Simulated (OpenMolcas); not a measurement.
**H2O (water): PBE0/3-21G**

We compute the energy of H2O (water). 

Program for the calculation: OpenMolcas 26.06.

## (1) The molecule

H2O: 3 atoms, total charge 0, spin state singlet. As SMILES, `O`. The shape is that of a PBE0-D4/def2-TZVP optimisation.

Bond lengths: O1–H2 0.960 Å, O1–H3 0.960 Å. Angles: H2–O1–H3 105.1°.

## (2) The energy at PBE0/3-21G

Input file test.input:

```
&gateway
baslib=$CurrDir
coord
3
angstrom
O       -0.302700       0.200200      -0.140600
H        0.466500       0.548400       0.315300
H       -0.163800      -0.748600      -0.174700
basis=3-21G
group=NoSym
&seward
gridinput
Grid=UltraFine
End of Grid
&scf
ksdft=PBE0
thresholds=1e-10 1e-07 1e-07 1e-05
prorbitals=1 1
```

The basis set 3-21G is read from a file made from the Basis Set Exchange's data (not shown).

Command:

```sh
$ export MOLCAS_MEM=1860
$ pymolcas test.input > test.log
```

**Question.** What will come out? Wanted: total energy; dipole moment; HOMO energy; LUMO energy; HOMO–LUMO gap.

Computed results:

Level: PBE0/3-21G.

| quantity | value |
| --- | --- |
| total energy | -75.89093 Eh |
| dipole moment | 2.31 D |
| HOMO energy | -7.43 eV |
| LUMO energy | 3.22 eV |
| HOMO–LUMO gap | 10.65 eV |

Mulliken charges run from -0.69 on O1 to +0.34 on H2; they depend strongly on the basis. Experiment gives 1.85 D for the dipole moment (NIST CCCBDB), so the computed value is 0.46 D (25 %) too high.

**Sources of the measured values.**

NIST CCCBDB quotes, for the gas: dipole moment 1.85 D.

The OpenMolcas run behind this (3 atoms in its input) took 3.3 s on one thread of Arm Neoverse V1. The host was shared, so the time is rough.
